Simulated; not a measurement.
# MgNaH (singlet): inputs that go wrong at scale of all distances = 1.000

3 inputs are run for MgNaH (singlet) as typed; the log has to tell whether the result can be used and what must change.

Computed with an electronic-structure code, Gaussian basis. Level: the settings change from run to run.

29 further runs of the same task are left out: 16 for a known fault of the program, 12 that didn't finish, 1 set aside as unsound or not needed.

## (1) The geometry

The geometry derives from a PBE0/def2-TZVP stationary point (not a proven minimum). All distances are scaled together.

3 atoms, charge 0, spin multiplicity 1.

Atoms are counted from 1 here; the program's logs count them from 0.

Bond lengths: Na1–Mg2 3.016 Å, Mg2–H3 1.747 Å. Angles: Na1–Mg2–H3 180.0°.

As a file:

```xyz
3
charge 0, multiplicity 1
Na    0.0000    0.0000    2.5932
Mg    0.0000    0.0000   -0.4229
H     0.0000    0.0000   -2.1703
```

## (2) Attempt 1

Input file in.yaml:

```yaml
crystal:
  periodic: [false, false, false]
  atoms:
    - {symbol: Na, position_ang: [0.000000, 0.000000, 2.593200]}
    - {symbol: Mg, position_ang: [0.000000, 0.000000, -0.422900]}
    - {symbol: H, position_ang: [0.000000, 0.000000, -2.170300]}
basis:
  gaussian: {orbitals: "6-31G*"}
magnetization: {spin_polarized: false}
correlation: {method: ccsdt, electrons: outside_noble_gas}
nroots: 3
```

Command:

```
> dft run in.yaml --threads 1 --pin off --events-out ev --progress --plain --max-ram 2393MiB
```

The program printed:

```text
Error: YAML parse error: error: line 11 column 1: unknown field `nroots`, expected one of crystal, accuracy, basis, kpoints, hamiltonian, magnetization, projection, total_charge, correlation, batch, efield, external_charges, scf, relax, neb, saddle, md, ramp, phonons, dielectric, real_time, elastic, magnetic_configurations, gw, evaluate, workflow, output, checkpoint, execution
  --> <input>:11:1
   |
 9 | magnetization: {spin_polarized: false}
10 | correlation: {method: ccsdt, electrons: outside_noble_gas}
11 | nroots: 3
   | ^ unknown field `nroots`, expected one of crystal, accuracy, basis, kpoints, hamiltonian, magnetization, projection, total_charge, correlation, batch, efield, external_charges, scf, relax, neb, saddle, md, ramp, phonons, dielectric, real_time, elastic, magnetic_configurations, gw, evaluate, workflow, output, checkpoint, execution
```

It took 0.03 s on 1 thread of Arm Neoverse V2, shared host.

Diagnosis: The run was refused. The input holds a key that the program doesn't read here. Fix: remove it or spell it as the reference does.

## (3) Attempt 2

Input file in.yaml:

```yaml
crystal:
  periodic: [false, false, false]
  atoms:
    - {symbol: Na, position_ang: [0.000000, 0.000000, 2.593200]}
    - {symbol: Mg, position_ang: [0.000000, 0.000000, -0.422900]}
    - {symbol: H, position_ang: [0.000000, 0.000000, -2.170300]}
basis:
  gaussian: {orbitals: 6-31G}
correlation: {method: sc_nevpt2, electrons: valence, active_space: {window: {electrons: 2, orbitals: 2}, places: [1, 2]}}
```

Same command.

The program printed:

```text
Error: invalid value for `correlation.active_space`: name one of window, places and ras
```

It took 0.03 s on 1 thread of Arm Neoverse V2, shared host.

What is wrong: The run was refused. The active space is defined twice. Cure: keep one definition.

## (4) Attempt 3

Input file in.yaml:

```yaml
crystal:
  periodic: [false, false, false]
  atoms:
    - {symbol: Na, position_ang: [0.000000, 0.000000, 2.593200]}
    - {symbol: Mg, position_ang: [0.000000, 0.000000, -0.422900]}
    - {symbol: H, position_ang: [0.000000, 0.000000, -2.170300]}
basis:
  gaussian: {orbitals: def2-mTZVP}
magnetization: {spin_polarized: true, initial_magnetization: 4}
correlation: {method: bccd_t, electrons: valence, diis_vectors: 1}
```

Launched as before.

The program printed, cut to the lines that bear on the results:

```text
Functional definition: HF
  name "HF"
  cite "Fock, Z. Phys. 61, 126 (1930) doi:10.1007/BF01340294"
  parent pbe
[...]
343 factors; integrals over basis functions are off by at most 2.0e-4 eV
[...]
mean field -9843.98911042 eV, -361.7599273123 hartree, gradient 9.5e-6 eV, S^2 6.000092; 20 other end points of the search recorded, 0 dependent functions left out
determinant -9843.98911042 eV, -361.7599273123 hartree, with singles and doubles -9848.21926226 eV, -361.9153825254 hartree
determinant -9843.11744869 eV, -361.7278943349 hartree, with singles and doubles -9847.28295941 eV, -361.8809740301 hartree
determinant -9842.95288082 eV, -361.7218465771 hartree, with singles and doubles -9847.34311858 eV, -361.8831848389 hartree
determinant -9842.13351499 eV, -361.6917354382 hartree, with singles and doubles -9846.44821527 eV, -361.8502977490 hartree
[...]
determinant -9841.15506409 eV, -361.6557780307 hartree, with singles and doubles -9845.20619513 eV, -361.8046543505 hartree
determinant -9840.75632880 eV, -361.6411247793 hartree, with singles and doubles -9845.00560513 eV, -361.7972828040 hartree
determinant -9840.71252945 eV, -361.6395151828 hartree, with singles and doubles -9845.19751405 eV, -361.8043353266 hartree
2 core orbitals not correlated: weight in the atoms' cores, before any rotation towards them, 1.000 or more for the frozen orbitals, at most 0.000 for the correlated occupied ones
reference -9843.98911042 eV, -361.7599273123 hartree; 12, 8 occupied and 17, 21 virtual orbitals, 343 factors
second order -4.07179159 eV of doubles, -0.00000000 eV of singles
cycle   1  -4.22248759 eV  change    7.7e-3 eV  update   4.1e-3
[...]
cycle   9  -4.21776735 eV  change   -2.3e-5 eV  update   7.2e-6
perturbative correction -0.07992650 eV, -0.0029372448 hartree
Total energy: -9848.28680427 eV, -361.9178646483 hartree
```

It took 3.5 s on 1 thread of Arm Neoverse V2, shared host.

**Diagnosis.** The run converged, which proves nothing about the input. Far too many unpaired electrons are asked for. Its energy belongs to the state of multiplicity 5, not to the singlet that was meant. To mend it, set initial_magnetization to that of the wanted state.

## (5) Summary

```tsv
attempt	level	ended	cause	time
1	CCSDT on RHF/6-31G*	refused	the input holds a key that the program doesn't read here	0.03 s
2	NEVPT2(2,2)/6-31G	refused	the active space is defined twice	0.03 s
3	BCCD(T) on UHF/def2-mTZVP	converged	far too many unpaired electrons are asked for	3.5 s
```

2 refused, 1 converged. The input that converges on a wrong geometry or spin is the dangerous one: no error points at it, so geometry and ⟨S²⟩ have to be checked.
